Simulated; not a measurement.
# BSiP (triplet): PBE, r2SCAN, PBE0, B3LYP over vertical spin and charge gaps and displaced geometries, cc-pVDZ

How well do these functionals follow the top wave-function level for BSiP (triplet) over vertical spin and charge gaps and displaced geometries?

Computed with an electronic-structure code, Gaussian basis. Level: cc-pVDZ, all electrons in the functionals.

Plan: PBE, r2SCAN, PBE0, B3LYP, at charge 0, triplet; charge 0, singlet; charge 0, quintet; charge 1, doublet; charge 1, quartet; displaced geometry v1; displaced geometry v2.

24 further runs of the same task are left out: 1 for a known fault of the program, 10 that didn't finish, 13 set aside as unsound or not needed. Runs told in other sessions of the task aren't counted.

**1. What is computed**

The geometry is a PBE0/def2-TZVP stationary point (not a proven minimum).

3 atoms, charge 0, spin multiplicity 3.

Atoms are counted from 1 here; the program's logs count them from 0.

Bond lengths: B1–Si2 1.861 Å, Si2–P3 2.006 Å. Angles: B1–Si2–P3 180.0°.

No dispersion term is added. B3LYP takes the VWN-RPA correlation.

The geometry shown and the zero of energy belong to the point charge 0, triplet. The yardstick, UCCSD(T), and other wave-function levels (R restricted, U unrestricted, valence and pair active spaces) come from earlier runs.

**2. PBE, charge 0, triplet**

in.yaml

```yaml
crystal:
  periodic: [false, false, false]
  atoms:
    - {symbol: B, position_ang: [0.000000, 0.000000, 1.909700]}
    - {symbol: Si, position_ang: [0.000000, 0.000000, 0.048400]}
    - {symbol: P, position_ang: [0.000000, 0.000000, -1.958100]}
basis:
  gaussian: {orbitals: cc-pVDZ}
magnetization: {spin_polarized: true, initial_magnetization: 2}
hamiltonian: {xc: {name: PBE}}
output: {orbitals: {seedname: orbitals}}
```

Command:

```bash
$ dft run in.yaml --threads 1 --pin off --events-out ev --progress --plain --max-ram 2393MiB
```

The program printed, shortened:

```text
Functional definition: PBE
  name "PBE"
  cite "Perdew, Burke & Ernzerhof, Phys. Rev. Lett. 77, 3865 (1996) doi:10.1103/PhysRevLett.77.3865"
  parent pbe
[...]
510 factors; integrals over basis functions are off by at most 1.1e-3 eV
[...]
mean field -17827.48251359 eV, -655.1478984729 hartree, gradient 1.9e-5 eV, S^2 2.096616; 10 other end points of the search recorded, 0 dependent functions left out
reference -17827.48254238 eV, -655.1478995309 hartree; 18, 16 occupied and 32, 34 virtual orbitals, 510 factors
Total energy: -17827.48254238 eV, -655.1478995309 hartree
```

It took 8 s on 1 thread of Arm Neoverse V1, shared host.

From the report: ⟨S²⟩ of the determinant 2.097 (pure triplet: 2.00).

**3. PBE, charge 0, singlet**

in.yaml: that of step 2 with these lines changed.

```diff
@@ -8,3 +8,3 @@
   gaussian: {orbitals: cc-pVDZ}
-magnetization: {spin_polarized: true, initial_magnetization: 2}
+magnetization: {spin_polarized: true, initial_magnetization: 0}
 hamiltonian: {xc: {name: PBE}}
```

Launched as before.

The program printed, shortened:

```text
Functional definition: PBE
  name "PBE"
  cite "Perdew, Burke & Ernzerhof, Phys. Rev. Lett. 77, 3865 (1996) doi:10.1103/PhysRevLett.77.3865"
  parent pbe
[...]
510 factors; integrals over basis functions are off by at most 1.1e-3 eV
[...]
mean field -17827.59138007 eV, -655.1518992422 hartree, gradient 1.2e-5 eV, S^2 0.587351; 17 other end points of the search recorded, 0 dependent functions left out
reference -17827.59140722 eV, -655.1519002400 hartree; 17, 17 occupied and 33, 33 virtual orbitals, 510 factors
Total energy: -17827.59140722 eV, -655.1519002400 hartree
```

Run time: 11 s. Hardware: 1 thread of Arm Neoverse V1, shared host.

From the report: ⟨S²⟩ of the determinant 0.587 (pure singlet: 0.00). The determinant of PBE (⟨S²⟩ 0.59) is far from a pure spin state, so its energy mixes those of several spin states; that is harmless only where they are near-degenerate.

From charge 0, triplet: -10.5 kJ/mol.

**4. PBE, charge 0, quintet**

in.yaml: that of step 3 with these lines changed.

```diff
@@ -8,3 +8,3 @@
   gaussian: {orbitals: cc-pVDZ}
-magnetization: {spin_polarized: true, initial_magnetization: 0}
+magnetization: {spin_polarized: true, initial_magnetization: 4}
 hamiltonian: {xc: {name: PBE}}
```

The command is unchanged.

The program printed, shortened:

```text
Functional definition: PBE
  name "PBE"
  cite "Perdew, Burke & Ernzerhof, Phys. Rev. Lett. 77, 3865 (1996) doi:10.1103/PhysRevLett.77.3865"
  parent pbe
[...]
510 factors; integrals over basis functions are off by at most 1.1e-3 eV
[...]
mean field -17826.56983026 eV, -655.1143579791 hartree, gradient 1.4e-5 eV, S^2 6.009040; 1 other end points of the search recorded, 0 dependent functions left out
reference -17826.56986006 eV, -655.1143590743 hartree; 19, 15 occupied and 31, 35 virtual orbitals, 510 factors
Total energy: -17826.56986006 eV, -655.1143590743 hartree
```

Run time: 2.1 s. Hardware: 1 thread of Arm Neoverse V1, shared host.

From the report: ⟨S²⟩ of the determinant 6.009 (pure quintet: 6.00).

From charge 0, triplet: +88.1 kJ/mol.

**5. PBE, charge 1, doublet**

in.yaml: that of step 4 with these lines changed.

```diff
@@ -8,3 +8,4 @@
   gaussian: {orbitals: cc-pVDZ}
-magnetization: {spin_polarized: true, initial_magnetization: 4}
+total_charge: 1
+magnetization: {spin_polarized: true, initial_magnetization: 1}
 hamiltonian: {xc: {name: PBE}}
```

Same command.

The program printed, shortened:

```text
Functional definition: PBE
  name "PBE"
  cite "Perdew, Burke & Ernzerhof, Phys. Rev. Lett. 77, 3865 (1996) doi:10.1103/PhysRevLett.77.3865"
  parent pbe
[...]
510 factors; integrals over basis functions are off by at most 1.1e-3 eV
[...]
mean field -17819.32707128 eV, -654.8481914959 hartree, gradient 1.8e-5 eV, S^2 1.258821; 13 other end points of the search recorded, 0 dependent functions left out
reference -17819.32710176 eV, -654.8481926160 hartree; 17, 16 occupied and 33, 34 virtual orbitals, 510 factors
Total energy: -17819.32710176 eV, -654.8481926160 hartree
```

It took 9.5 s on 1 thread of Arm Neoverse V1, shared host.

From the report: ⟨S²⟩ of the determinant 1.259 (pure doublet: 0.75). The determinant of PBE (⟨S²⟩ 1.26) is far from a pure spin state, so its energy mixes those of several spin states; that is harmless only where they are near-degenerate.

From charge 0, triplet: +786.9 kJ/mol.

**6. PBE, charge 1, quartet**

in.yaml: that of step 5 with these lines changed.

```diff
@@ -9,3 +9,3 @@
 total_charge: 1
-magnetization: {spin_polarized: true, initial_magnetization: 1}
+magnetization: {spin_polarized: true, initial_magnetization: 3}
 hamiltonian: {xc: {name: PBE}}
```

The command is unchanged.

The program printed, shortened:

```text
Functional definition: PBE
  name "PBE"
  cite "Perdew, Burke & Ernzerhof, Phys. Rev. Lett. 77, 3865 (1996) doi:10.1103/PhysRevLett.77.3865"
  parent pbe
[...]
510 factors; integrals over basis functions are off by at most 1.1e-3 eV
[...]
mean field -17818.45775438 eV, -654.8162446892 hartree, gradient 1.3e-5 eV, S^2 3.777046; 13 other end points of the search recorded, 0 dependent functions left out
reference -17818.45778575 eV, -654.8162458420 hartree; 18, 15 occupied and 32, 35 virtual orbitals, 510 factors
Total energy: -17818.45778575 eV, -654.8162458420 hartree
```

Wall time 9.5 s (1 thread of Arm Neoverse V1, shared host).

From the report: ⟨S²⟩ of the determinant 3.777 (pure quartet: 3.75).

From charge 0, triplet: +870.8 kJ/mol.

**7. PBE, displaced geometry v1**

in.yaml

```yaml
crystal:
  periodic: [false, false, false]
  atoms:
    - {symbol: B, position_ang: [-0.015433, -0.009008, 1.931340]}
    - {symbol: Si, position_ang: [-0.016266, -0.025151, 0.058887]}
    - {symbol: P, position_ang: [0.031698, 0.034159, -1.990227]}
basis:
  gaussian: {orbitals: cc-pVDZ}
magnetization: {spin_polarized: true, initial_magnetization: 2}
hamiltonian: {xc: {name: PBE}}
output: {orbitals: {seedname: orbitals}}
```

The command is unchanged.

The program printed, shortened:

```text
Functional definition: PBE
  name "PBE"
  cite "Perdew, Burke & Ernzerhof, Phys. Rev. Lett. 77, 3865 (1996) doi:10.1103/PhysRevLett.77.3865"
  parent pbe
[...]
510 factors; integrals over basis functions are off by at most 1.1e-3 eV
[...]
mean field -17827.49581918 eV, -655.1483874443 hartree, gradient 3.6e-6 eV, S^2 2.118152; 13 other end points of the search recorded, 0 dependent functions left out
reference -17827.49584808 eV, -655.1483885062 hartree; 18, 16 occupied and 32, 34 virtual orbitals, 510 factors
Total energy: -17827.49584808 eV, -655.1483885062 hartree
```

Wall time 30 s (1 thread of Arm Neoverse V1, shared host).

From the report: ⟨S²⟩ of the determinant 2.118 (pure triplet: 2.00).

From charge 0, triplet: -1.3 kJ/mol.

**8. PBE, displaced geometry v2**

in.yaml

```yaml
crystal:
  periodic: [false, false, false]
  atoms:
    - {symbol: B, position_ang: [0.084376, 0.005225, 1.904698]}
    - {symbol: Si, position_ang: [-0.080498, 0.013599, 0.054991]}
    - {symbol: P, position_ang: [-0.003878, -0.018825, -1.959689]}
basis:
  gaussian: {orbitals: cc-pVDZ}
magnetization: {spin_polarized: true, initial_magnetization: 2}
hamiltonian: {xc: {name: PBE}}
output: {orbitals: {seedname: orbitals}}
```

The command is unchanged.

The program printed, shortened:

```text
Functional definition: PBE
  name "PBE"
  cite "Perdew, Burke & Ernzerhof, Phys. Rev. Lett. 77, 3865 (1996) doi:10.1103/PhysRevLett.77.3865"
  parent pbe
[...]
510 factors; integrals over basis functions are off by at most 1.1e-3 eV
[...]
mean field -17827.48280880 eV, -655.1479093216 hartree, gradient 4.0e-6 eV, S^2 2.099728; 13 other end points of the search recorded, 0 dependent functions left out
reference -17827.48283787 eV, -655.1479103897 hartree; 18, 16 occupied and 32, 34 virtual orbitals, 510 factors
Total energy: -17827.48283787 eV, -655.1479103897 hartree
```

It took 13 s on 1 thread of Arm Neoverse V1, shared host.

From the report: ⟨S²⟩ of the determinant 2.100 (pure triplet: 2.00).

From charge 0, triplet: 0.0 kJ/mol.

**9. r2SCAN, charge 0, triplet**

in.yaml

```yaml
crystal:
  periodic: [false, false, false]
  atoms:
    - {symbol: B, position_ang: [0.000000, 0.000000, 1.909700]}
    - {symbol: Si, position_ang: [0.000000, 0.000000, 0.048400]}
    - {symbol: P, position_ang: [0.000000, 0.000000, -1.958100]}
basis:
  gaussian: {orbitals: cc-pVDZ}
magnetization: {spin_polarized: true, initial_magnetization: 2}
hamiltonian: {xc: {name: r2SCAN}}
output: {forces: true}
```

The command is unchanged.

The program printed:

```text
Functional definition: r2SCAN
  name "r2SCAN"
  cite "Furness, Kaplan, Ning, Perdew & Sun, J. Phys. Chem. Lett. 11, 8208 (2020) doi:10.1021/acs.jpclett.0c02405"
  cite "Furness, Kaplan, Ning, Perdew & Sun, J. Phys. Chem. Lett. 11, 9248 (2020) doi:10.1021/acs.jpclett.0c03077"
  parent r2scan
  parameter k0 = 0.174
  parameter k1 = 0.065
  parameter a1 = 4.9479
  exchange = r2scan_x(k0 = k0, k1 = k1, a1 = a1)
  correlation = r2scan_c
510 factors; integrals over basis functions are off by at most 1.1e-3 eV
mean field evaluation 1: about -17834.0596 eV, gradient 9.2e0 eV
mean field evaluation 2: about -17827.6125 eV, gradient 2.9e1 eV
mean field evaluation 4: about -17834.7236 eV, gradient 5.2e0 eV
mean field evaluation 8: about -17834.9588 eV, gradient 3.0e-1 eV
mean field evaluation 16: about -17834.9810 eV, gradient 5.1e-3 eV
mean field evaluation 32: about -17832.6786 eV, gradient 7.7e0 eV
mean field evaluation 64: about -17833.4273 eV, gradient 1.1e-2 eV
mean field evaluation 96: about -17829.5176 eV, gradient 1.3e1 eV
mean field evaluation 128: about -17834.5828 eV, gradient 3.4e0 eV
mean field -17834.98098836 eV, -655.4234623379 hartree, gradient 1.6e-5 eV, S^2 2.270905; 12 other end points of the search recorded, 0 dependent functions left out
the calculation of the forces begins
reference -17834.98099767 eV, -655.4234626802 hartree; 18, 16 occupied and 32, 34 virtual orbitals, 510 factors
Total energy: -17834.98099767 eV, -655.4234626802 hartree
Atom 0 at     0.000000     0.000000     1.909700 Å, force    -0.000000    -0.000000     0.394850 eV/Å
Atom 1 at     0.000000     0.000000     0.048400 Å, force     0.000000     0.000000     0.122297 eV/Å
Atom 2 at     0.000000     0.000000    -1.958100 Å, force    -0.000000     0.000000    -0.517147 eV/Å
Dipole moment:    -0.000000     0.000000     0.227213 e Å
```

Run time: 24 s. Hardware: 1 thread of Arm Neoverse V1, shared host.

From the report: ⟨S²⟩ of the determinant 2.271 (pure triplet: 2.00).

**10. r2SCAN, charge 0, singlet**

in.yaml: that of step 9 with these lines changed.

```diff
@@ -8,4 +8,3 @@
   gaussian: {orbitals: cc-pVDZ}
-magnetization: {spin_polarized: true, initial_magnetization: 2}
+magnetization: {spin_polarized: true, initial_magnetization: 0}
 hamiltonian: {xc: {name: r2SCAN}}
-output: {forces: true}
```

Launched as before.

The program printed, shortened:

```text
Functional definition: r2SCAN
  name "r2SCAN"
  cite "Furness, Kaplan, Ning, Perdew & Sun, J. Phys. Chem. Lett. 11, 8208 (2020) doi:10.1021/acs.jpclett.0c02405"
  cite "Furness, Kaplan, Ning, Perdew & Sun, J. Phys. Chem. Lett. 11, 9248 (2020) doi:10.1021/acs.jpclett.0c03077"
  parent r2scan
[...]
510 factors; integrals over basis functions are off by at most 1.1e-3 eV
[...]
mean field -17834.91932504 eV, -655.4211962528 hartree, gradient 9.9e-6 eV, S^2 0.752904; 20 other end points of the search recorded, 0 dependent functions left out
reference -17834.91933403 eV, -655.4211965831 hartree; 17, 17 occupied and 33, 33 virtual orbitals, 510 factors
Total energy: -17834.91933403 eV, -655.4211965831 hartree
```

Run time: 38 s. Hardware: 1 thread of Arm Neoverse V1, shared host.

From the report: ⟨S²⟩ of the determinant 0.753 (pure singlet: 0.00). The determinant of r2SCAN (⟨S²⟩ 0.75) is far from a pure spin state, so its energy mixes those of several spin states; that is harmless only where they are near-degenerate.

From charge 0, triplet: +5.9 kJ/mol.

**11. r2SCAN, charge 0, quintet**

in.yaml: that of step 10 with these lines changed.

```diff
@@ -8,3 +8,3 @@
   gaussian: {orbitals: cc-pVDZ}
-magnetization: {spin_polarized: true, initial_magnetization: 0}
+magnetization: {spin_polarized: true, initial_magnetization: 4}
 hamiltonian: {xc: {name: r2SCAN}}
```

The command is unchanged.

The program printed, shortened:

```text
Functional definition: r2SCAN
  name "r2SCAN"
  cite "Furness, Kaplan, Ning, Perdew & Sun, J. Phys. Chem. Lett. 11, 8208 (2020) doi:10.1021/acs.jpclett.0c02405"
  cite "Furness, Kaplan, Ning, Perdew & Sun, J. Phys. Chem. Lett. 11, 9248 (2020) doi:10.1021/acs.jpclett.0c03077"
  parent r2scan
[...]
510 factors; integrals over basis functions are off by at most 1.1e-3 eV
[...]
mean field -17834.25360368 eV, -655.3967314440 hartree, gradient 4.6e-5 eV, S^2 6.020660; 1 other end points of the search recorded, 0 dependent functions left out
reference -17834.25361318 eV, -655.3967317931 hartree; 19, 15 occupied and 31, 35 virtual orbitals, 510 factors
Total energy: -17834.25361318 eV, -655.3967317931 hartree
```

Run time: 5.5 s. Hardware: 1 thread of Arm Neoverse V1, shared host.

From the report: ⟨S²⟩ of the determinant 6.021 (pure quintet: 6.00).

From charge 0, triplet: +70.2 kJ/mol.

**12. r2SCAN, charge 1, doublet**

in.yaml: that of step 11 with these lines changed.

```diff
@@ -8,3 +8,5 @@
   gaussian: {orbitals: cc-pVDZ}
-magnetization: {spin_polarized: true, initial_magnetization: 4}
+total_charge: 1
+magnetization: {spin_polarized: true, initial_magnetization: 1}
 hamiltonian: {xc: {name: r2SCAN}}
+output: {forces: true}
```

The command is unchanged.

The program printed:

```text
Functional definition: r2SCAN
  name "r2SCAN"
  cite "Furness, Kaplan, Ning, Perdew & Sun, J. Phys. Chem. Lett. 11, 8208 (2020) doi:10.1021/acs.jpclett.0c02405"
  cite "Furness, Kaplan, Ning, Perdew & Sun, J. Phys. Chem. Lett. 11, 9248 (2020) doi:10.1021/acs.jpclett.0c03077"
  parent r2scan
  parameter k0 = 0.174
  parameter k1 = 0.065
  parameter a1 = 4.9479
  exchange = r2scan_x(k0 = k0, k1 = k1, a1 = a1)
  correlation = r2scan_c
510 factors; integrals over basis functions are off by at most 1.1e-3 eV
mean field evaluation 1: about -17821.8053 eV, gradient 2.2e1 eV
mean field evaluation 2: about -17711.7539 eV, gradient 9.9e1 eV
mean field evaluation 4: about -17825.6244 eV, gradient 1.0e1 eV
mean field evaluation 8: about -17826.6812 eV, gradient 8.0e-1 eV
mean field evaluation 16: about -17826.7118 eV, gradient 7.9e-4 eV
mean field evaluation 32: about -17826.7138 eV, gradient 9.0e-2 eV
mean field evaluation 64: about -17819.7622 eV, gradient 1.6e1 eV
mean field evaluation 96: about -17825.4974 eV, gradient 2.3e-2 eV
mean field evaluation 128: about -17824.3341 eV, gradient 1.1e0 eV
mean field evaluation 160: about -17826.3438 eV, gradient 3.0e-1 eV
mean field -17826.71180387 eV, -655.1195754132 hartree, gradient 3.0e-5 eV, S^2 1.628956; 12 other end points of the search recorded, 0 dependent functions left out
the calculation of the forces begins
reference -17826.71181401 eV, -655.1195757855 hartree; 17, 16 occupied and 33, 34 virtual orbitals, 510 factors
Total energy: -17826.71181401 eV, -655.1195757855 hartree
Atom 0 at     0.000000     0.000000     1.909700 Å, force    -0.000000    -0.000000     0.846908 eV/Å
Atom 1 at     0.000000     0.000000     0.048400 Å, force     0.000000     0.000000     0.739124 eV/Å
Atom 2 at     0.000000     0.000000    -1.958100 Å, force    -0.000000    -0.000000    -1.586032 eV/Å
Dipole moment:    -0.000000     0.000000     0.642913 e Å
```

Wall time 32 s (1 thread of Arm Neoverse V1, shared host).

From the report: ⟨S²⟩ of the determinant 1.629 (pure doublet: 0.75). The determinant of r2SCAN (⟨S²⟩ 1.63) is far from a pure spin state, so its energy mixes those of several spin states; that is harmless only where they are near-degenerate.

From charge 0, triplet: +797.9 kJ/mol.

**13. r2SCAN, charge 1, quartet**

in.yaml: that of step 12 with these lines changed.

```diff
@@ -9,4 +9,3 @@
 total_charge: 1
-magnetization: {spin_polarized: true, initial_magnetization: 1}
+magnetization: {spin_polarized: true, initial_magnetization: 3}
 hamiltonian: {xc: {name: r2SCAN}}
-output: {forces: true}
```

Same command.

The program printed, shortened:

```text
Functional definition: r2SCAN
  name "r2SCAN"
  cite "Furness, Kaplan, Ning, Perdew & Sun, J. Phys. Chem. Lett. 11, 8208 (2020) doi:10.1021/acs.jpclett.0c02405"
  cite "Furness, Kaplan, Ning, Perdew & Sun, J. Phys. Chem. Lett. 11, 9248 (2020) doi:10.1021/acs.jpclett.0c03077"
  parent r2scan
[...]
510 factors; integrals over basis functions are off by at most 1.1e-3 eV
[...]
mean field -17825.96248143 eV, -655.0920383211 hartree, gradient 1.1e-5 eV, S^2 3.798754; 11 other end points of the search recorded, 0 dependent functions left out
reference -17825.96249161 eV, -655.0920386951 hartree; 18, 15 occupied and 32, 35 virtual orbitals, 510 factors
Total energy: -17825.96249161 eV, -655.0920386951 hartree
```

It took 17 s on 1 thread of Arm Neoverse V1, shared host.

From the report: ⟨S²⟩ of the determinant 3.799 (pure quartet: 3.75).

From charge 0, triplet: +870.2 kJ/mol.

**14. r2SCAN, displaced geometry v1**

in.yaml

```yaml
crystal:
  periodic: [false, false, false]
  atoms:
    - {symbol: B, position_ang: [-0.015433, -0.009008, 1.931340]}
    - {symbol: Si, position_ang: [-0.016266, -0.025151, 0.058887]}
    - {symbol: P, position_ang: [0.031698, 0.034159, -1.990227]}
basis:
  gaussian: {orbitals: cc-pVDZ}
magnetization: {spin_polarized: true, initial_magnetization: 2}
hamiltonian: {xc: {name: r2SCAN}}
output: {forces: true}
```

Same command.

The program printed:

```text
Functional definition: r2SCAN
  name "r2SCAN"
  cite "Furness, Kaplan, Ning, Perdew & Sun, J. Phys. Chem. Lett. 11, 8208 (2020) doi:10.1021/acs.jpclett.0c02405"
  cite "Furness, Kaplan, Ning, Perdew & Sun, J. Phys. Chem. Lett. 11, 9248 (2020) doi:10.1021/acs.jpclett.0c03077"
  parent r2scan
  parameter k0 = 0.174
  parameter k1 = 0.065
  parameter a1 = 4.9479
  exchange = r2scan_x(k0 = k0, k1 = k1, a1 = a1)
  correlation = r2scan_c
510 factors; integrals over basis functions are off by at most 1.1e-3 eV
mean field evaluation 1: about -17834.1425 eV, gradient 8.4e0 eV
mean field evaluation 2: about -17830.2690 eV, gradient 2.3e1 eV
mean field evaluation 4: about -17834.7639 eV, gradient 4.5e0 eV
mean field evaluation 8: about -17834.9590 eV, gradient 3.5e-1 eV
mean field evaluation 16: about -17834.9830 eV, gradient 5.1e-3 eV
mean field evaluation 32: about -17834.9830 eV, gradient 6.4e-6 eV
mean field evaluation 64: about -17834.9834 eV, gradient 2.8e-4 eV
mean field evaluation 96: about -17834.9834 eV, gradient 2.0e-6 eV
mean field evaluation 128: about -17833.8077 eV, gradient 8.9e-1 eV
mean field evaluation 160: about -17834.9834 eV, gradient 3.1e-3 eV
mean field evaluation 192: about -17834.9120 eV, gradient 2.4e-1 eV
mean field -17834.98341311 eV, -655.4235514458 hartree, gradient 1.2e-10 eV, S^2 2.330234; 11 other end points of the search recorded, 0 dependent functions left out
the calculation of the forces begins
reference -17834.98342245 eV, -655.4235517892 hartree; 18, 16 occupied and 32, 34 virtual orbitals, 510 factors
Total energy: -17834.98342245 eV, -655.4235517892 hartree
Atom 0 at    -0.015433    -0.009008     1.931340 Å, force    -0.006446    -0.009561     0.074565 eV/Å
Atom 1 at    -0.016266    -0.025151     0.058887 Å, force     0.023308     0.032416    -0.542029 eV/Å
Atom 2 at     0.031698     0.034159    -1.990227 Å, force    -0.016862    -0.022855     0.467463 eV/Å
Dipole moment:    -0.006559    -0.008641     0.213296 e Å
```

Wall time 1.8 min (1 thread of Arm Neoverse V1, shared host).

From the report: ⟨S²⟩ of the determinant 2.330 (pure triplet: 2.00).

From charge 0, triplet: -0.2 kJ/mol.

(Continued in part 2 of 3.)
